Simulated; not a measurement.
# AlBH (quartet): one geometry, many settings at distance B1–Al2 = 2.720 Å

Aim: run AlBH (quartet) at one geometry under a spread of methods and options, and see what each costs and gives.

The runs use an electronic-structure code, Gaussian basis; the settings change from run to run.

26 further runs of the same task are left out: 22 that didn't finish, 4 set aside as unsound or not needed.

## 1. What is computed

The geometry derives from a PBE0/def2-TZVP stationary point (not a proven minimum). One bond is set to the value named and the two fragments are kept rigid.

3 atoms, charge 0, spin multiplicity 4.

Atoms are counted from 1 here; the program's logs count them from 0.

Bond lengths: B1–H3 1.185 Å.

## 2. NEVPT4(SD)(3,7)/6-31G

File in.yaml:

```yaml
crystal:
  periodic: [false, false, false]
  atoms:
    - {symbol: B, position_ang: [0.000000, 0.000000, 0.511633]}
    - {symbol: Al, position_ang: [0.000000, 0.000000, -2.208367]}
    - {symbol: H, position_ang: [0.000000, 0.000000, 1.696733]}
basis:
  gaussian: {orbitals: 6-31G}
magnetization: {spin_polarized: false, initial_magnetization: 3}
correlation: {method: fic_nevpt4_sd, electrons: valence, active_space: {window: {electrons: 3, orbitals: 7}}}
```

Command:

```sh
$ dft run in.yaml --threads 1 --pin off --events-out ev --progress --plain --max-ram 2393MiB
```

Output:

```text
Functional definition: HF
  name "HF"
  cite "Fock, Z. Phys. 61, 126 (1930) doi:10.1007/BF01340294"
  parent pbe
  exchange = exact_x
  correlation = 0
296 factors; integrals over basis functions are off by at most 2.5e-4 eV
mean field evaluation 1: about -7263.1491 eV, gradient 7.3e0 eV
mean field evaluation 2: about -7263.1722 eV, gradient 7.3e0 eV
mean field evaluation 4: about -7264.1100 eV, gradient 3.1e0 eV
mean field evaluation 8: about -7264.3455 eV, gradient 7.5e-1 eV
mean field evaluation 16: about -7264.3533 eV, gradient 6.2e-3 eV
mean field evaluation 32: about -7263.3990 eV, gradient 6.7e0 eV
mean field evaluation 64: about -7264.5506 eV, gradient 1.4e-5 eV
mean field evaluation 96: about -7264.4398 eV, gradient 1.1e0 eV
mean field evaluation 128: about -7261.4555 eV, gradient 4.3e0 eV
mean field evaluation 160: about -7263.9469 eV, gradient 1.2e0 eV
mean field evaluation 192: about -7264.4039 eV, gradient 6.0e-1 eV
mean field -7264.55055475 eV, -266.9673087977 hartree, gradient 3.7e-6 eV, S^2 3.750000; 16 other end points of the search recorded, 0 dependent functions left out
reference -7264.55055475 eV, -266.9673087977 hartree; 11, 8 occupied and 13, 16 virtual orbitals, 296 factors
state -7265.12225290 eV, -266.9883183175 hartree
state -7265.12225290 eV, -266.9883183175 hartree; corrected -7267.02191012 eV, -267.0581294326 hartree
Total energy: -7267.02191012 eV, -267.0581294326 hartree
```

It took 2.5 s on 1 thread of Arm Neoverse V1, shared host.

From the report: 20 determinants; active occupations 0.98, 0.91, 0.91, 0.09, 0.09, 0.02, 0.00.

## 3. CASSCF(3,7)/6-31G

File in.yaml:

```yaml
crystal:
  periodic: [false, false, false]
  atoms:
    - {symbol: B, position_ang: [0.000000, 0.000000, 0.511633]}
    - {symbol: Al, position_ang: [0.000000, 0.000000, -2.208367]}
    - {symbol: H, position_ang: [0.000000, 0.000000, 1.696733]}
basis:
  gaussian: {orbitals: 6-31G, point_charges: [{charge: 1.00, position_ang: [4.092, 0.740, -0.948]}]}
magnetization: {spin_polarized: false, initial_magnetization: 3}
correlation: {active_space: {window: {electrons: 3, orbitals: 7}, states: [{multiplicity: 4, weights: [1, 0.5, 0.5, 1]}], root: 3}}
```

The command is unchanged.

Output, cut to the lines that bear on the results:

```text
Functional definition: HF
  name "HF"
  cite "Fock, Z. Phys. 61, 126 (1930) doi:10.1007/BF01340294"
  parent pbe
[...]
489 factors; integrals over basis functions are off by at most 1.1e-7 eV
[...]
mean field -7264.85128416 eV, -266.9783603998 hartree, gradient 3.1e-6 eV, S^2 3.750000; 13 other end points of the search recorded, 0 dependent functions left out
reference -7264.85128416 eV, -266.9783603998 hartree; 11, 8 occupied and 13, 16 virtual orbitals, 489 factors
state -7265.27165271 eV, -266.9938086591 hartree
state -7264.42284479 eV, -266.9626155435 hartree
state -7264.19946864 eV, -266.9544066215 hartree
state -7263.95411848 eV, -266.9453901690 hartree
Total energy: -7263.95411848 eV, -266.9453901690 hartree
```

It took 1.2 s on 1 thread of Arm Neoverse V1, shared host.

From the report: 35 determinants; active occupations (of the averaged states) 0.99, 0.71, 0.55, 0.45, 0.29, 0.01, 0.00.

## 4. CASSCF(5,5)/def2-mTZVP

File in.yaml:

```yaml
crystal:
  periodic: [false, false, false]
  atoms:
    - {symbol: B, position_ang: [0.000000, 0.000000, 0.511633]}
    - {symbol: Al, position_ang: [0.000000, 0.000000, -2.208367]}
    - {symbol: H, position_ang: [0.000000, 0.000000, 1.696733]}
basis:
  gaussian: {orbitals: def2-mTZVP}
magnetization: {spin_polarized: false, initial_magnetization: 3}
correlation: {active_space: {window: {electrons: 5, orbitals: 5}}}
```

The command is unchanged.

Output, cut to the lines that bear on the results:

```text
Functional definition: HF
  name "HF"
  cite "Fock, Z. Phys. 61, 126 (1930) doi:10.1007/BF01340294"
  parent pbe
[...]
402 factors; integrals over basis functions are off by at most 1.1e-3 eV
[...]
mean field -7265.36858734 eV, -266.9973709410 hartree, gradient 3.5e-6 eV, S^2 3.750000; 16 other end points of the search recorded, 0 dependent functions left out
reference -7265.36858734 eV, -266.9973709410 hartree; 11, 8 occupied and 33, 36 virtual orbitals, 402 factors
state -7265.86999159 eV, -267.0157972072 hartree
Total energy: -7265.86999159 eV, -267.0157972072 hartree
```

It took 2.6 s on 1 thread of Arm Neoverse V1, shared host.

From the report: 25 determinants; active occupations 1.94, 1.00, 1.00, 1.00, 0.06.

## 5. NEVPT2(5,6)/6-31G

Edit in.yaml of step 4 so:

```diff
@@ -7,4 +7,4 @@
 basis:
-  gaussian: {orbitals: def2-mTZVP}
+  gaussian: {orbitals: 6-31G}
 magnetization: {spin_polarized: false, initial_magnetization: 3}
-correlation: {active_space: {window: {electrons: 5, orbitals: 5}}}
+correlation: {method: sc_nevpt2, electrons: all, active_space: {window: {electrons: 5, orbitals: 6}}}
```

The command is unchanged.

Output, cut to the lines that bear on the results:

```text
Functional definition: HF
  name "HF"
  cite "Fock, Z. Phys. 61, 126 (1930) doi:10.1007/BF01340294"
  parent pbe
[...]
296 factors; integrals over basis functions are off by at most 2.5e-4 eV
[...]
mean field -7264.55055475 eV, -266.9673087977 hartree, gradient 3.7e-6 eV, S^2 3.750000; 16 other end points of the search recorded, 0 dependent functions left out
reference -7264.55055475 eV, -266.9673087977 hartree; 11, 8 occupied and 13, 16 virtual orbitals, 296 factors
state -7265.42924434 eV, -266.9996000447 hartree
state -7265.42924434 eV, -266.9996000447 hartree; corrected -7266.75730191 eV, -267.0484052600 hartree
Total energy: -7266.75730191 eV, -267.0484052600 hartree
```

Run time: 0.67 s. Hardware: 1 thread of Arm Neoverse V1, shared host.

From the report: 24 determinants; active occupations 1.92, 1.03, 0.93, 0.93, 0.09, 0.09.

## 6. HF/6-31G

Edit in.yaml of step 5 so:

```diff
@@ -9,2 +9,4 @@
 magnetization: {spin_polarized: false, initial_magnetization: 3}
-correlation: {method: sc_nevpt2, electrons: all, active_space: {window: {electrons: 5, orbitals: 6}}}
+hamiltonian: {xc: hf}
+accuracy: high
+output: {orbitals: {seedname: orbitals}}
```

The command is unchanged.

Output, cut to the lines that bear on the results:

```text
Functional definition: HF
  name "HF"
  cite "Fock, Z. Phys. 61, 126 (1930) doi:10.1007/BF01340294"
  parent pbe
[...]
510 factors; integrals over basis functions are off by at most 3.1e-9 eV
[...]
mean field -7264.55058931 eV, -266.9673100677 hartree, gradient 1.7e-8 eV, S^2 3.750000; 6 other end points of the search recorded, 0 dependent functions left out
reference -7264.55058931 eV, -266.9673100677 hartree; 11, 8 occupied and 13, 16 virtual orbitals, 510 factors
Total energy: -7264.55058931 eV, -266.9673100677 hartree
```

It took 0.48 s on 1 thread of Arm Neoverse V1, shared host.

## 7. NEVPT2(5,8)/6-31G

Edit in.yaml of step 6 so:

```diff
@@ -9,4 +9,2 @@
 magnetization: {spin_polarized: false, initial_magnetization: 3}
-hamiltonian: {xc: hf}
-accuracy: high
-output: {orbitals: {seedname: orbitals}}
+correlation: {method: sc_nevpt2, electrons: outside_noble_gas, active_space: {window: {electrons: 5, orbitals: 8}}}
```

Same command.

Output, cut to the lines that bear on the results:

```text
Functional definition: HF
  name "HF"
  cite "Fock, Z. Phys. 61, 126 (1930) doi:10.1007/BF01340294"
  parent pbe
[...]
296 factors; integrals over basis functions are off by at most 2.5e-4 eV
[...]
mean field -7264.55055475 eV, -266.9673087977 hartree, gradient 3.7e-6 eV, S^2 3.750000; 16 other end points of the search recorded, 0 dependent functions left out
reference -7264.55055475 eV, -266.9673087977 hartree; 11, 8 occupied and 13, 16 virtual orbitals, 296 factors
state -7266.03358241 eV, -267.0218090592 hartree
state -7266.03358241 eV, -267.0218090592 hartree; corrected -7266.88529519 eV, -267.0531089266 hartree
Total energy: -7266.88529519 eV, -267.0531089266 hartree
```

It took 4.9 s on 1 thread of Arm Neoverse V1, shared host.

From the report: 560 determinants; active occupations 1.89, 1.01, 0.92, 0.92, 0.10, 0.10, 0.05, 0.00.

## 8. MP2 on ROHF/6-31G*

File in.yaml:

```yaml
crystal:
  periodic: [false, false, false]
  atoms:
    - {symbol: B, position_ang: [0.000000, 0.000000, 0.511633]}
    - {symbol: Al, position_ang: [0.000000, 0.000000, -2.208367]}
    - {symbol: H, position_ang: [0.000000, 0.000000, 1.696733]}
basis:
  gaussian: {orbitals: "6-31G*", fitting: {mean_field: def2-universal-jkfit}}
magnetization: {spin_polarized: false, initial_magnetization: 3}
hamiltonian: {pseudopotentials: {relativity: scalar}}
correlation: {method: mp2, electrons: outside_noble_gas}
```

The command is unchanged.

Output, cut to the lines that bear on the results:

```text
Functional definition: HF
  name "HF"
  cite "Fock, Z. Phys. 61, 126 (1930) doi:10.1007/BF01340294"
  parent pbe
[...]
221 factors; integrals over basis functions are off by at most 7.7e-2 eV
[...]
mean field -7275.73344474 eV, -267.3782724250 hartree, gradient 3.3e-6 eV, S^2 3.750000; 14 other end points of the search recorded, 0 dependent functions left out
[...]
6 core orbitals not correlated: weight in the atoms' cores, before any rotation towards them, 1.000 or more for the frozen orbitals, at most 0.000 for the correlated occupied ones
reference -7275.73344474 eV, -267.3782724250 hartree; 5, 2 occupied and 25, 28 virtual orbitals, 221 factors
second order -2.15217119 eV of doubles, -0.06869090 eV of singles
Total energy: -7277.95430684 eV, -267.4598876017 hartree
Relativity: scalar
```

Run time: 1 s. Hardware: 1 thread of Arm Neoverse V1, shared host.

## 9. CCSD on ROHF/aug-cc-pVDZ

File in.yaml:

```yaml
crystal:
  periodic: [false, false, false]
  atoms:
    - {symbol: B, position_ang: [0.000000, 0.000000, 0.511633]}
    - {symbol: Al, position_ang: [0.000000, 0.000000, -2.208367]}
    - {symbol: H, position_ang: [0.000000, 0.000000, 1.696733]}
basis:
  gaussian: {orbitals: aug-cc-pVDZ}
magnetization: {spin_polarized: false, initial_magnetization: 3}
correlation: {method: ccsd, electrons: valence}
```

The command is unchanged.

Output, cut to the lines that bear on the results:

```text
Functional definition: HF
  name "HF"
  cite "Fock, Z. Phys. 61, 126 (1930) doi:10.1007/BF01340294"
  parent pbe
[...]
588 factors; integrals over basis functions are off by at most 4.0e-4 eV
[...]
mean field -7265.46000790 eV, -267.0007305847 hartree, gradient 2.4e-6 eV, S^2 3.750000; 11 other end points of the search recorded, 0 dependent functions left out
[...]
determinant -7265.46000790 eV, -267.0007305847 hartree, with singles and doubles -7269.09742739 eV, -267.1344032852 hartree
determinant -7264.76529123 eV, -266.9752002178 hartree, with singles and doubles -7268.15778518 eV, -267.0998720709 hartree
determinant -7263.59164179 eV, -266.9320693965 hartree, with singles and doubles -7266.84204748 eV, -267.0515196023 hartree
determinant -7263.51495267 eV, -266.9292511233 hartree, with singles and doubles -7267.49255965 eV, -267.0754254837 hartree
6 core orbitals not correlated: weight in the atoms' cores, before any rotation towards them, 1.000 or more for the frozen orbitals, at most 0.000 for the correlated occupied ones
reference -7265.46000790 eV, -267.0007305847 hartree; 5, 2 occupied and 48, 51 virtual orbitals, 588 factors
second order -2.63713853 eV of doubles, -0.02574345 eV of singles
cycle   1  -3.62430246 eV  change   -1.1e-1 eV  update   2.4e-2
[...]
cycle  12  -3.65239405 eV  change    2.9e-6 eV  update   4.6e-6
WARN: the results are in doubt because among natural orbitals full CI differs from the method by -0.085 eV
Total energy: -7269.11240196 eV, -267.1349535905 hartree
In doubt: among natural orbitals full CI differs from the method by -0.085 eV
```

Run time: 8.5 s. Hardware: 1 thread of Arm Neoverse V1, shared host.

From the report: correlation -3.6524 eV; T1 0.078; largest double amplitude 0.11. The program marks this result as in doubt; its last lines say why.

## 10. CCSDT on UHF/cc-pVDZ

File in.yaml:

```yaml
crystal:
  periodic: [false, false, false]
  atoms:
    - {symbol: B, position_ang: [0.000000, 0.000000, 0.511633]}
    - {symbol: Al, position_ang: [0.000000, 0.000000, -2.208367]}
    - {symbol: H, position_ang: [0.000000, 0.000000, 1.696733]}
basis:
  gaussian: {orbitals: cc-pVDZ}
magnetization: {spin_polarized: true, initial_magnetization: 3}
correlation: {method: ccsdt, electrons: valence}
output: {forces: true}
```

The command is unchanged.

Output:

```text
Functional definition: HF
  name "HF"
  cite "Fock, Z. Phys. 61, 126 (1930) doi:10.1007/BF01340294"
  parent pbe
  exchange = exact_x
  correlation = 0
661 factors; integrals over basis functions are off by at most 1.7e-7 eV
mean field evaluation 1: about -7263.5137 eV, gradient 9.9e0 eV
mean field evaluation 2: about -7263.5294 eV, gradient 9.9e0 eV
mean field evaluation 4: about -7265.2210 eV, gradient 2.5e0 eV
mean field evaluation 8: about -7265.4317 eV, gradient 2.3e-1 eV
mean field evaluation 16: about -7265.4345 eV, gradient 4.9e-3 eV
mean field evaluation 32: about -7265.4549 eV, gradient 5.1e-1 eV
mean field evaluation 64: about -7265.4345 eV, gradient 1.4e-5 eV
mean field evaluation 96: about -7265.4440 eV, gradient 1.5e0 eV
mean field evaluation 128: about -7265.5270 eV, gradient 2.7e-6 eV
mean field evaluation 160: about -7265.4895 eV, gradient 5.9e-1 eV
mean field evaluation 192: about -7265.1052 eV, gradient 2.4e-2 eV
mean field evaluation 224: about -7264.5114 eV, gradient 3.6e0 eV
mean field evaluation 256: about -7265.5270 eV, gradient 1.8e-2 eV
mean field evaluation 288: about -7265.4371 eV, gradient 5.1e-2 eV
mean field evaluation 320: about -7263.5514 eV, gradient 1.3e-1 eV
mean field evaluation 352: about -7261.9656 eV, gradient 9.3e-1 eV
mean field evaluation 384: about -7265.1034 eV, gradient 1.4e-1 eV
mean field evaluation 416: about -7261.6062 eV, gradient 8.1e-1 eV
mean field evaluation 448: about -7265.2494 eV, gradient 2.2e0 eV
mean field evaluation 480: about -7263.5322 eV, gradient 7.0e-1 eV
mean field evaluation 512: about -7261.8385 eV, gradient 5.0e-4 eV
mean field evaluation 544: about -7261.4776 eV, gradient 4.5e-1 eV
mean field evaluation 576: about -7261.3665 eV, gradient 9.8e-1 eV
mean field evaluation 608: about -7265.1073 eV, gradient 1.7e-1 eV
mean field evaluation 640: about -7263.5524 eV, gradient 1.1e-1 eV
mean field evaluation 672: about -7263.0492 eV, gradient 6.4e0 eV
mean field evaluation 704: about -7265.5262 eV, gradient 4.8e-2 eV
mean field evaluation 736: about -7260.9455 eV, gradient 1.1e1 eV
mean field evaluation 768: about -7261.8990 eV, gradient 7.5e-1 eV
mean field evaluation 800: about -7263.5918 eV, gradient 9.4e-4 eV
mean field evaluation 832: about -7258.7548 eV, gradient 1.0e1 eV
mean field -7265.52701493 eV, -267.0031930476 hartree, gradient 3.8e-6 eV, S^2 3.818551; 19 other end points of the search recorded, 0 dependent functions left out
determinant -7265.52701493 eV, -267.0031930476 hartree, with singles and doubles -7268.88060783 eV, -267.1264353135 hartree
determinant -7265.43451835 eV, -266.9997938611 hartree, with singles and doubles -7268.94421418 eV, -267.1287728037 hartree
determinant -7265.10527114 eV, -266.9876942491 hartree, with singles and doubles -7268.01246220 eV, -267.0945315502 hartree
determinant -7263.59182091 eV, -266.9320759791 hartree, with singles and doubles -7267.36462452 eV, -267.0707239543 hartree
determinant -7263.55278302 eV, -266.9306413631 hartree, with singles and doubles -7266.64044921 eV, -267.0441110025 hartree
determinant -7265.52701493 eV, -267.0031930476 hartree, with singles and doubles -7268.90177674 eV, -267.1272132564 hartree
determinant -7265.43451835 eV, -266.9997938611 hartree, with singles and doubles -7268.95060218 eV, -267.1290075584 hartree
6 core orbitals not correlated: weight in the atoms' cores, before any rotation towards them, 1.000 or more for the frozen orbitals, at most 0.000 for the correlated occupied ones
reference -7265.43451835 eV, -266.9997938611 hartree; 5, 2 occupied and 26, 29 virtual orbitals, 661 factors
second order -2.53678248 eV of doubles, -0.00000000 eV of singles
cycle   1  -3.08714840 eV  change   -5.5e-1 eV  update   1.1e-1
cycle   2  -3.47320066 eV  change   -3.9e-1 eV  update   6.4e-2
cycle   3  -3.65515547 eV  change   -1.8e-1 eV  update   4.9e-2
cycle   4  -3.70780495 eV  change   -5.3e-2 eV  update   3.1e-2
cycle   5  -3.74951945 eV  change   -4.2e-2 eV  update   1.9e-2
cycle   6  -3.77294429 eV  change   -2.3e-2 eV  update   1.2e-2
cycle   7  -3.77165456 eV  change    1.3e-3 eV  update   6.1e-3
cycle   8  -3.77681994 eV  change   -5.2e-3 eV  update   3.7e-3
cycle   9  -3.78104781 eV  change   -4.2e-3 eV  update   1.9e-3
cycle  10  -3.77904577 eV  change    2.0e-3 eV  update   1.1e-3
cycle  11  -3.78049213 eV  change   -1.4e-3 eV  update   7.1e-4
cycle  12  -3.78103017 eV  change   -5.4e-4 eV  update   3.7e-4
cycle  13  -3.78131589 eV  change   -2.9e-4 eV  update   2.3e-4
cycle  14  -3.78149763 eV  change   -1.8e-4 eV  update   1.3e-4
cycle  15  -3.78147020 eV  change    2.7e-5 eV  update   7.3e-5
cycle  16  -3.78144400 eV  change    2.6e-5 eV  update   4.4e-5
cycle  17  -3.78144016 eV  change    3.8e-6 eV  update   2.6e-5
cycle  18  -3.78144365 eV  change   -3.5e-6 eV  update   1.3e-5
cycle  19  -3.78144670 eV  change   -3.0e-6 eV  update   7.8e-6
cycle  20  -3.78144811 eV  change   -1.4e-6 eV  update   4.7e-6
cycle  21  -3.78144545 eV  change    2.7e-6 eV  update   2.5e-6
cycle  22  -3.78144293 eV  change    2.5e-6 eV  update   1.3e-6
cycle  23  -3.78144184 eV  change    1.1e-6 eV  update   7.1e-7
cycle  24  -3.78144196 eV  change   -1.2e-7 eV  update   4.2e-7
the calculation of the forces begins
Total energy: -7269.21596031 eV, -267.1387592899 hartree
Atom 0 at     0.000000     0.000000     0.511633 Å, force     0.000000     0.000000    -2.894251 eV/Å
Atom 1 at     0.000000     0.000000    -2.208367 Å, force     0.000000     0.000000     2.339180 eV/Å
Atom 2 at     0.000000     0.000000     1.696733 Å, force    -0.000000    -0.000000     0.555071 eV/Å
Dipole moment:    -0.000000     0.000000    -0.444957 e Å
```

Run time: 31 s. Hardware: 1 thread of Arm Neoverse V1, shared host; peak memory 0.28 GiB.

From the report: ⟨S²⟩ of the determinant 3.778 (pure quartet: 3.75); correlation -3.7814 eV; T1 0.092; largest double amplitude 0.22.

## 11. All runs side by side

Where basis and cores are those of an earlier FCI/6-31G run (-7267.2548 eV), and the state is the same kind, the miss against it is given. † marks a result that the program doubts.

```csv
level,correlated,functions,energy (eV),from FCI (meV),time
"NEVPT4(SD)(3,7)/6-31G",valence,24,-7267.0219,,2.5 s
"CASSCF(3,7)/6-31G (excited root 3 of an average, beside a point charge)",,24,-7263.9541,,1.2 s
"CASSCF(5,5)/def2-mTZVP",,44,-7265.8700,,2.6 s
"NEVPT2(5,6)/6-31G",all,24,-7266.7573,,0.67 s
HF/6-31G,,24,-7264.5506,2704.2,0.48 s
"NEVPT2(5,8)/6-31G",outside noble gas,24,-7266.8853,369.5,4.9 s
MP2 on ROHF/6-31G* (relativity set),outside noble gas,36,-7277.9543,,1 s
CCSD on ROHF/aug-cc-pVDZ †,valence,59,-7269.1124,,8.5 s
CCSDT on UHF/cc-pVDZ,valence,37,-7269.2160,,31 s
```

## 12. What came out

| quantity | value |
| --- | --- |
| runs | 9 |
| quickest | HF/6-31G, 0.48 s |
| slowest | CCSDT on UHF/cc-pVDZ, 31 s |

Total energies in different bases, with other cores or another treatment of relativity can't be set against each other. CCSDT on UHF/cc-pVDZ took 64 times as long as HF/6-31G; the jobs differ in more than the method. Hartree-Fock, CASSCF and CASCI lack dynamic correlation by design.
